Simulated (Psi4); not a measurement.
# C2H6O (dimethyl ether): B3LYP/6-31G(d) (spherical functions)

Aim: the energy change on altering one bond length of C2H6O (dimethyl ether) at B3LYP/6-31G* (spherical functions), from 2 runs. 

The results are computed with Psi4 1.11.

1 further run of the same task is left out (set aside as unsound or not needed).

**What was measured.**

From NIST CCCBDB, for the gas: dipole moment 1.3 D.

How close the calculation comes is told below.

## (1) Starting point

The species is C2H6O (9 atoms), meant as a singlet with charge 0. SMILES: `COC`. Geometry: relaxed at PBE0-D4/def2-TZVP.

Bond lengths: C1–O2 1.399 Å, O2–C3 1.399 Å, C1–H4 1.100 Å, C1–H5 1.090 Å, C1–H6 1.100 Å, C3–H7 1.100 Å, C3–H8 1.090 Å, C3–H9 1.100 Å. Some angles: C1–O2–C3 112.1°, O2–C1–H4 111.6°, O2–C1–H5 107.7°, O2–C1–H6 111.6°, O2–C3–H7 111.6°, O2–C3–H8 107.7°, O2–C3–H9 111.6°, H4–C1–H5 108.9°, H4–C1–H6 108.2°, H5–C1–H6 108.9°.

## (2) Energy and forces at B3LYP/6-31G(d) (spherical functions)

c2h6o_ase.py reads:

```python
import numpy as np
from ase.calculators.psi4 import Psi4
from ase import Atoms

atoms = Atoms(['C', 'O', 'C', 'H', 'H', 'H', 'H', 'H', 'H'], positions=[
    [-0.413190, 0.872670, -0.645330],
    [0.563380, -0.127830, -0.595980],
    [0.479050, -0.887610, 0.575660],
    [-1.427650, 0.449000, -0.618190],
    [-0.283130, 1.417120, -1.580990],
    [-0.312930, 1.577090, 0.193180],
    [-0.493490, -1.394000, 0.659910],
    [1.266920, -1.640470, 0.540090],
    [0.621040, -0.265980, 1.471640],
])
calc = Psi4(atoms=atoms, method='b3lyp', basis='6-31G*', memory='2200MB', num_threads=1, charge=0, multiplicity=1, label='calc')
calc.psi4.set_options({'puream': True, 'e_convergence': 1e-09, 'd_convergence': 1e-08, 'scf_type': 'pk', 'dft_radial_points': 99, 'dft_spherical_points': 590})
atoms.calc = calc

forces = atoms.get_forces()
print(f'energy: {atoms.get_potential_energy():.6f} eV')
print('forces / eV A^-1')
print(np.round(forces, 5))
```

Launch:

```console
$ python c2h6o_ase.py
```

calc.dat:

```text
[...]
  Running in c1 symmetry.
[...]
  Nuclear repulsion =   84.355496665087713
[...]
  Multiplicity = 1
[...]
  Nalpha       = 13
  Nbeta        = 13
[...]
    Number of basis functions: 54
[...]
   @RKS iter   1:  -154.82742434345775   -3.24053e-01   1.13602e-02 ADIIS/DIIS
[...]
   @RKS iter   9:  -155.02224524011314   -6.70752e-12   7.01346e-09 DIIS
[...]
    Orbital Energies [Eh]
    ---------------------
    Doubly Occupied:
       1A    -19.138797     2A    -10.215133     3A    -10.215118
       4A     -1.033796     5A     -0.720177     6A     -0.635540
       7A     -0.476093     8A     -0.470602     9A     -0.469328
      10A     -0.393354    11A     -0.375627    12A     -0.314551
      13A     -0.251465
[...]
  @RKS Final Energy:  -155.02224524011314
   => Energetics <=
    Nuclear Repulsion Energy =             84.3554966650877134
    One-Electron Energy =                -376.7111699200415842
    Two-Electron Energy =                 154.9027577679009653
    DFT Exchange-Correlation Energy =     -17.5693297530602059
    Empirical Dispersion Energy =           0.0000000000000000
    VV10 Nonlocal Energy =                  0.0000000000000000
    Total Energy =                       -155.0222452401131363
[...]
 Multipole Moments:
 ------------------------------------------------------------------------------------
     Multipole            Electronic (a.u.)      Nuclear  (a.u.)        Total (a.u.)
 ------------------------------------------------------------------------------------
 L = 1.  Multiply by 2.5417464519 to convert [e a0] to [Debye]
 Dipole X            :          1.3774530           -1.7080973           -0.3306443
 Dipole Y            :         -0.3125286            0.3875483            0.0750197
 Dipole Z            :         -1.4571613            1.8069260            0.3497647
 Magnitude           :                                                    0.4871231
[...]
  -Total Gradient:
     Atom            X                  Y                   Z
    ------   -----------------  -----------------  -----------------
       1        0.002465456358    -0.002686168420     0.000349567869
       2       -0.005368854360     0.001218250820     0.005680978231
       3        0.000028107446     0.002122326238    -0.002988752358
       4        0.002616809723     0.000188454798    -0.000048937268
       5       -0.000339718122    -0.001047898685     0.001922672386
       6        0.000446320983    -0.002007507719    -0.001631048944
       7        0.001973541983     0.001457762774    -0.000930086941
       8       -0.001628665107     0.001493587737     0.000159510000
       9       -0.000197283094    -0.000737835897    -0.002509371556
[...]
```

Standard output:

```text
energy: -4218.370158 eV
forces / eV A^-1
[[-0.12678  0.13813 -0.01798]
 [ 0.27608 -0.06264 -0.29213]
 [-0.00145 -0.10913  0.15369]
 [-0.13456 -0.00969  0.00252]
 [ 0.01747  0.05389 -0.09887]
 [-0.02295  0.10323  0.08387]
 [-0.10148 -0.07496  0.04783]
 [ 0.08375 -0.0768  -0.0082 ]
 [ 0.01014  0.03794  0.12904]]
```

It took 27 s on 1 thread of Intel Xeon Platinum 8259CL at 2.50GHz (Skylake/Cascade Lake), shared host; peak memory 1 GiB.

## (3) The distorted shape, same level

input.in reads:

```
memory 2200 MB

molecule geom {
  0 1
  C     -0.493400     0.309118    -1.316157
  O      0.483170    -0.691382    -1.266807
  C      0.398840    -1.451162    -0.095167
  H     -1.507860    -0.114552    -1.289017
  H     -0.363340     0.853568    -2.251817
  H     -0.312930     1.577090     0.193180
  H     -0.573700    -1.957552    -0.010917
  H      1.186710    -2.204022    -0.130737
  H      0.540830    -0.829532     0.800813
  symmetry c1
}

set globals {
  basis                6-31G*
  reference            rks
  puream               true
  e_convergence        1e-09
  d_convergence        1e-08
  scf_type             pk
  dft_radial_points    99
  dft_spherical_points 590
}

energy_value, wavefunction = gradient('b3lyp', return_wfn=True)
oeprop(wavefunction, 'LOWDIN_CHARGES', 'WIBERG_LOWDIN_INDICES', 'DIPOLE')
```

Launch:

```console
$ psi4 -i input.in -o input.out -n 1
```

input.out:

```text
[...]
  Running in c1 symmetry.
[...]
  Nuclear repulsion =   82.099449894024630
[...]
  Multiplicity = 1
[...]
  Nalpha       = 13
  Nbeta        = 13
[...]
    Number of basis functions: 54
[...]
   @RKS iter   1:  -154.66454460206279   -3.82440e-01   1.19008e-02 DIIS/ADIIS
[...]
   @RKS iter  12:  -154.90949078317982   -1.25056e-12   2.16581e-09 DIIS
[...]
    Orbital Energies [Eh]
    ---------------------
    Doubly Occupied:
       1A    -19.180949     2A    -10.271528     3A    -10.227778
       4A     -1.062635     5A     -0.730969     6A     -0.633730
       7A     -0.494546     8A     -0.489569     9A     -0.461865
      10A     -0.395107    11A     -0.356228    12A     -0.316280
      13A     -0.246079
[...]
  @RKS Final Energy:  -154.90949078317982
   => Energetics <=
    Nuclear Repulsion Energy =             82.0994498940246302
    One-Electron Energy =                -371.7593876299345084
    Two-Electron Energy =                 152.1725290573625102
    DFT Exchange-Correlation Energy =     -17.4220821046324552
    Empirical Dispersion Energy =           0.0000000000000000
    VV10 Nonlocal Energy =                  0.0000000000000000
    Total Energy =                       -154.9094907831798196
[...]
  -Total Gradient:
     Atom            X                  Y                   Z
    ------   -----------------  -----------------  -----------------
       1       -0.019149117197    -0.001845440746    -0.017027842807
       2        0.017588796395    -0.034563947017    -0.001165261624
       3        0.000031136714     0.011839509245    -0.011128576616
       4       -0.000535884778    -0.007119745016    -0.015477718588
       5       -0.005009602408    -0.009307014378    -0.007392590018
       6        0.007263248105     0.042007289480     0.049375835328
       7        0.000955908288     0.000285174744    -0.000156881196
       8       -0.001305546168     0.001467437288     0.001409974832
       9        0.000160907525    -0.002765116788     0.001563375175
[...]
 Multipole Moments:
 ------------------------------------------------------------------------------------
     Multipole            Electronic (a.u.)      Nuclear  (a.u.)        Total (a.u.)
 ------------------------------------------------------------------------------------
 L = 1.  Multiply by 2.5417464519 to convert [e a0] to [Debye]
 Dipole X            :          1.3476188           -1.6427870           -0.2951682
 Dipole Y            :         -1.3504709            0.8464154           -0.5040555
 Dipole Z            :         -2.3819177            2.3531407           -0.0287769
 Magnitude           :                                                    0.5848285
[...]
```

Run time: 28 s. Hardware: 1 thread of Intel Xeon Platinum 8259CL at 2.50GHz (Skylake/Cascade Lake), shared host; peak memory 0.99 GiB.

## (4) What came out

Level: B3LYP/6-31G* (spherical functions).

```
                                                         quantity          value
                                        first shape: total energy  -155.02225 Eh
                                       first shape: dipole moment         1.24 D
                                         first shape: HOMO energy       -6.84 eV
                                         first shape: LUMO energy        2.54 eV
                                       first shape: HOMO–LUMO gap        9.38 eV
                            first shape: largest force on an atom     0.407 eV/Å
                                    distorted shape: total energy  -154.90949 Eh
                                   distorted shape: dipole moment         1.49 D
                                     distorted shape: HOMO energy       -6.70 eV
                                     distorted shape: LUMO energy       -1.27 eV
                                   distorted shape: HOMO–LUMO gap        5.43 eV
                        distorted shape: largest force on an atom     3.354 eV/Å
energy change with the C1–H6 bond stretched from 1.100 to 1.980 Å       3.068 eV
```

**Reading.** With the C1–H6 bond stretched from 1.100 to 1.980 Å the energy rises by 3.07 eV (296 kJ/mol). The first shape isn't relaxed at this level, so the change isn't measured from a minimum. A restricted reference can't describe the breaking bond well at this length. The largest force (first shape) is 0.41 eV/Å: the shape isn't a stationary point for this species at this level. Experiment gives 1.30 D for the dipole moment (NIST CCCBDB), so the computed value is 0.06 D (5 %) too low.
